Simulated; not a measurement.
In the unnamed program at the PBEsol level (PAW), Os in the hcp (Mg type) structure (P6_3/mmc) relaxes to a = 2.729 Å, c = 4.310 Å. Os has 12 nearest neighbours from 2.67 Å (anticuboctahedral).

Electronic character: metallic (no gap).

Measured, for comparison: V (Å³/atom) 13.85 [static lattice; 0 K; as given in K. Lejaeghere, V. Van Speybroeck, G. Van Oost et al., Critical reviews in solid state and materials sciences (2013), arXiv:1204.2733] against 13.89. The calculation is for a static lattice.

Symmetry was held in the PBEsol relaxation. No spin polarisation was allowed. Axis ratios of metals converge slowly with the k-mesh, so a and c are less sure than the volume. Spin–orbit coupling is left out wherever it is not named.

Potentials: the earlier of the program's two PAW sets. The files were generated under PBE; for other functionals the program regenerates the frozen cores, and for LDA and PBEsol the local potential too.
